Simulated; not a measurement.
Question: Ir (fcc (Cu type), Fm-3m) is relaxed with LDA (plane waves, PAW). What lattice parameters of the conventional cell result?

Answer: a = 3.811 Å.

Measured, for comparison: a (Å) 3.831 [static lattice; 0 K; as given in Daniel Mejia-Rodriguez, S. B. Trickey, Physical review. B. (2018), arXiv:1807.09216] against 3.811. The calculation is for a static lattice.

The cell was relaxed with LDA under the symmetry of its start. No spin polarisation was allowed. Spin–orbit coupling is left out wherever it is not named.

Potentials: the earlier of the program's two PAW sets. The files were generated under PBE; for other functionals the program regenerates the frozen cores, and for LDA and PBEsol the local potential too.
